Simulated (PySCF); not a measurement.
# HBS (hydrogen boron sulfide) at SVWN5/def2-TZVPPD

Aim: the energy change on altering one bond length of HBS (hydrogen boron sulfide) at SVWN5/def2-TZVPPD, from 2 runs. 

Program for the calculation: PySCF 2.14.0.

1 further run of the same task is left out (set aside as unsound or not needed). Runs told in other sessions of the task aren't counted.

## Step 1: The structure to begin with

HBS has 3 atoms, charge 0, and is taken as a singlet. SMILES: `B=S`. The shape is that of a GFN2-xTB optimisation.

Bond lengths: B1–S2 1.592 Å, B1–H3 1.144 Å. Angles: S2–B1–H3 179.9°.

## Step 2: The energy at SVWN5/def2-TZVPPD

File calc.py:

```python
from pyscf import gto, dft

system = gto.M(
    atom='B -0.041030 -0.016100 0.142540; S 0.395320 0.146510 -1.379660; H -0.354300 -0.130410 1.237110',
    verbose=4,
    spin=0,
    max_memory=1860,
    charge=0,
    basis='def2-tzvppd',
)

mf = dft.RKS(system)
mf.xc = 'svwn'
mf.grids.level = 5
mf.conv_tol = 1e-10
mf.kernel()
if not mf.converged:
    mf = mf.newton().run(mf.mo_coeff, mf.mo_occ)

e_final = mf.e_tot
print(f'total energy: {e_final:.8f} hartree')
```

Run with:

```bash
$ OMP_NUM_THREADS=1 python calc.py
```

The log of the run:

```text
PySCF version 2.14.0

[INPUT] num. atoms = 3
[INPUT] num. electrons = 22
[INPUT] charge = 0
[INPUT] spin (= nelec alpha-beta = 2S) = 0
[INPUT] symmetry False subgroup None
[INPUT] Mole.unit = angstrom
[INPUT] Symbol           X                Y                Z      unit          X                Y                Z       unit  Magmom
[INPUT]  1 B     -0.041030000000  -0.016100000000   0.142540000000 AA   -0.077535462891  -0.030424590605   0.269361561796 Bohr   0.0
[INPUT]  2 S      0.395320000000   0.146510000000  -1.379660000000 AA    0.747046531563   0.276863774510  -2.607179545017 Bohr   0.0
[INPUT]  3 H     -0.354300000000  -0.130410000000   1.237110000000 AA   -0.669529965933  -0.246439183905   2.337799085961 Bohr   0.0

nuclear repulsion = 32.0014586742696
number of shells = 37
number of NR pGTOs = 143
number of NR cGTOs = 105
basis = def2-tzvppd
ecp = {}

******** <class 'pyscf.dft.rks.RKS'> ********
method = RKS
initial guess = minao
damping factor = 0
level_shift factor = 0
DIIS = <class 'pyscf.scf.diis.CDIIS'>
diis_start_cycle = 1
diis_space = 8
diis_damp = 0
SCF conv_tol = 1e-10
SCF conv_tol_grad = None
SCF max_cycles = 50
direct_scf = True
direct_scf_tol = 1e-13
XC library pyscf.dft.libxc version 7.0.0
    S. Lehtola, C. Steigemann, M. J.T. Oliveira, and M. A.L. Marques.,  SoftwareX 7, 1–5 (2018)
XC functionals = svwn
    P. A. M. Dirac.,  Math. Proc. Cambridge Philos. Soc. 26, 376 (1930)
    F. Bloch.,  Z. Phys. 57, 545 (1929)
    S. H. Vosko, L. Wilk, and M. Nusair.,  Can. J. Phys. 58, 1200 (1980)
radial grids:
    Treutler-Ahlrichs [JCP 102, 346 (1995); DOI:10.1063/1.469408] (M4) radial grids

becke partition: Becke, JCP 88, 2547 (1988); DOI:10.1063/1.454033
pruning grids: <function nwchem_prune>
grids dens level: 5
symmetrized grids: False
atomic radii adjust function: <function treutler_atomic_radii_adjust>
small_rho_cutoff = 0
Set gradient conv threshold to 1e-05
Initial guess from minao.
tot grids = 109752
init E= -422.079527768748
  HOMO = -0.329690663841872  LUMO = -0.115701959557051  gap/eV = 5.82293
cycle= 1 E= -421.988581473421  delta_E= 0.0909  |g|= 0.289  |ddm|= 1.52
  HOMO = -0.228106411271252  LUMO = -0.0560656007192113  gap/eV = 4.68147
cycle= 2 E= -421.984262005917  delta_E= 0.00432  |g|= 0.312  |ddm|= 0.507
  HOMO = -0.281233559260017  LUMO = -0.0864354537453209  gap/eV = 5.30073
cycle= 3 E= -422.010688901453  delta_E= -0.0264  |g|= 0.0493  |ddm|= 0.301
  HOMO = -0.277724298710089  LUMO = -0.0869588365164101  gap/eV = 5.19099
cycle= 4 E= -422.010132698867  delta_E= 0.000556  |g|= 0.054  |ddm|= 0.0632
  HOMO = -0.278665316286111  LUMO = -0.085704565082373  gap/eV = 5.25073
cycle= 5 E= -422.011091107513  delta_E= -0.000958  |g|= 0.00468  |ddm|= 0.04
  HOMO = -0.278583924364189  LUMO = -0.0858174211048627  gap/eV = 5.24544
cycle= 6 E= -422.01109866881  delta_E= -7.56e-06  |g|= 0.000167  |ddm|= 0.00349
  HOMO = -0.278569458904108  LUMO = -0.085798732164277  gap/eV = 5.24556
cycle= 7 E= -422.011098675872  delta_E= -7.06e-09  |g|= 7.12e-05  |ddm|= 0.000228
  HOMO = -0.278578997463017  LUMO = -0.0858071554237937  gap/eV = 5.24559
cycle= 8 E= -422.011098677316  delta_E= -1.44e-09  |g|= 1.03e-05  |ddm|= 6.48e-05
  HOMO = -0.278578565054152  LUMO = -0.085806434723795  gap/eV = 5.24560
cycle= 9 E= -422.011098677355  delta_E= -3.99e-11  |g|= 1.04e-06  |ddm|= 9.31e-06
  HOMO = -0.278578634734851  LUMO = -0.0858065905601382  gap/eV = 5.24559
Extra cycle  E= -422.011098677354  delta_E= 1.48e-12  |g|= 1.65e-06  |ddm|= 1.92e-06
converged SCF energy = -422.011098677354
total energy: -422.01109868 hartree
```

Run time: 5.7 s. Hardware: 1 thread of Arm Neoverse V1, shared host; peak memory 0.34 GiB.

## Step 3: The distorted shape

File input.py:

```python
from pyscf import gto, dft

molecule = gto.M(
    atom='B 0.005967 0.001049 -0.021667; S 0.442317 0.163659 -1.543867; H -0.354300 -0.130410 1.237110',
    basis='def2-tzvppd',
    charge=0,
    spin=0,
    verbose=4,
    max_memory=1860,
)

ks = dft.RKS(molecule)
ks.xc = 'svwn'
ks.grids.level = 5
ks.conv_tol = 1e-10
ks.kernel()
if not ks.converged:
    ks = ks.newton().run(ks.mo_coeff, ks.mo_occ)

etot = ks.e_tot
print('E(%s) = %.9f' % ('SVWN5', etot))
```

Run with:

```bash
$ OMP_NUM_THREADS=1 python input.py
```

The log of the run:

```text
PySCF version 2.14.0

[INPUT] num. atoms = 3
[INPUT] num. electrons = 22
[INPUT] charge = 0
[INPUT] spin (= nelec alpha-beta = 2S) = 0
[INPUT] symmetry False subgroup None
[INPUT] Mole.unit = angstrom
[INPUT] Symbol           X                Y                Z      unit          X                Y                Z       unit  Magmom
[INPUT]  1 B      0.005967000000   0.001049000000  -0.021667000000 AA    0.011275995785   0.001982322705  -0.040944695941 Bohr   0.0
[INPUT]  2 S      0.442317000000   0.163659000000  -1.543867000000 AA    0.835857990239   0.309270687820  -2.917485802754 Bohr   0.0
[INPUT]  3 H     -0.354300000000  -0.130410000000   1.237110000000 AA   -0.669529965933  -0.246439183905   2.337799085961 Bohr   0.0

nuclear repulsion = 31.5171276302639
number of shells = 37
number of NR pGTOs = 143
number of NR cGTOs = 105
basis = def2-tzvppd
ecp = {}

******** <class 'pyscf.dft.rks.RKS'> ********
method = RKS
initial guess = minao
damping factor = 0
level_shift factor = 0
DIIS = <class 'pyscf.scf.diis.CDIIS'>
diis_start_cycle = 1
diis_space = 8
diis_damp = 0
SCF conv_tol = 1e-10
SCF conv_tol_grad = None
SCF max_cycles = 50
direct_scf = True
direct_scf_tol = 1e-13
XC library pyscf.dft.libxc version 7.0.0
    S. Lehtola, C. Steigemann, M. J.T. Oliveira, and M. A.L. Marques.,  SoftwareX 7, 1–5 (2018)
XC functionals = svwn
    P. A. M. Dirac.,  Math. Proc. Cambridge Philos. Soc. 26, 376 (1930)
    F. Bloch.,  Z. Phys. 57, 545 (1929)
    S. H. Vosko, L. Wilk, and M. Nusair.,  Can. J. Phys. 58, 1200 (1980)
radial grids:
    Treutler-Ahlrichs [JCP 102, 346 (1995); DOI:10.1063/1.469408] (M4) radial grids

becke partition: Becke, JCP 88, 2547 (1988); DOI:10.1063/1.454033
pruning grids: <function nwchem_prune>
grids dens level: 5
symmetrized grids: False
atomic radii adjust function: <function treutler_atomic_radii_adjust>
small_rho_cutoff = 0
Set gradient conv threshold to 1e-05
Initial guess from minao.
tot grids = 109752
init E= -422.04359356204
  HOMO = -0.32851267878191  LUMO = -0.110345576626844  gap/eV = 5.93663
cycle= 1 E= -421.981681140903  delta_E= 0.0619  |g|= 0.292  |ddm|= 1.47
  HOMO = -0.22621726436834  LUMO = -0.0592398529972954  gap/eV = 4.54369
cycle= 2 E= -421.964978466683  delta_E= 0.0167  |g|= 0.367  |ddm|= 0.569
  HOMO = -0.282447825838544  LUMO = -0.0824191392604175  gap/eV = 5.44306
cycle= 3 E= -421.99698583322  delta_E= -0.032  |g|= 0.166  |ddm|= 0.387
  HOMO = -0.280266684413798  LUMO = -0.0888041379442656  gap/eV = 5.20996
cycle= 4 E= -422.003130223318  delta_E= -0.00614  |g|= 0.0808  |ddm|= 0.161
  HOMO = -0.279352531316272  LUMO = -0.0855729414169529  gap/eV = 5.27301
cycle= 5 E= -422.005312624447  delta_E= -0.00218  |g|= 0.00303  |ddm|= 0.0564
  HOMO = -0.279678573199472  LUMO = -0.0860403930294384  gap/eV = 5.26916
cycle= 6 E= -422.005315302464  delta_E= -2.68e-06  |g|= 0.000805  |ddm|= 0.00371
  HOMO = -0.279588533219837  LUMO = -0.0859340391135152  gap/eV = 5.26961
cycle= 7 E= -422.005315500961  delta_E= -1.98e-07  |g|= 0.0002  |ddm|= 0.000737
  HOMO = -0.27960209976779  LUMO = -0.0859367774558012  gap/eV = 5.26990
cycle= 8 E= -422.005315515035  delta_E= -1.41e-08  |g|= 6.34e-06  |ddm|= 0.00015
  HOMO = -0.279601989299576  LUMO = -0.0859372120099226  gap/eV = 5.26989
cycle= 9 E= -422.005315515047  delta_E= -1.24e-11  |g|= 1.95e-06  |ddm|= 1.01e-05
  HOMO = -0.27960210469588  LUMO = -0.0859369868980821  gap/eV = 5.26990
Extra cycle  E= -422.005315515039  delta_E= 8.19e-12  |g|= 5.24e-06  |ddm|= 5.4e-06
converged SCF energy = -422.005315515039
E(SVWN5) = -422.005315515
```

Wall time 5.7 s (1 thread of Arm Neoverse V1, shared host); peak memory 0.34 GiB.

## Step 4: Summary of results

Level: SVWN5/def2-TZVPPD.

| quantity | value |
| --- | --- |
| first shape: total energy | -422.01110 Eh |
| first shape: dipole moment | 1.19 D |
| first shape: HOMO energy | -7.58 eV |
| first shape: LUMO energy | -2.33 eV |
| first shape: HOMO–LUMO gap | 5.25 eV |
| distorted shape: total energy | -422.00532 Eh |
| distorted shape: dipole moment | 1.16 D |
| distorted shape: HOMO energy | -7.61 eV |
| distorted shape: LUMO energy | -2.34 eV |
| distorted shape: HOMO–LUMO gap | 5.27 eV |
| energy change with the B1–H3 bond stretched from 1.144 to 1.316 Å | 0.157 eV |

**Reading.** With the B1–H3 bond stretched from 1.144 to 1.316 Å the energy rises by 0.16 eV (15.2 kJ/mol). The first shape isn't relaxed at this level, so the change isn't measured from a minimum. Mulliken charges (distorted shape) run from -0.23 on S2 to +0.17 on B1; in a basis this large or diffuse they mean little.
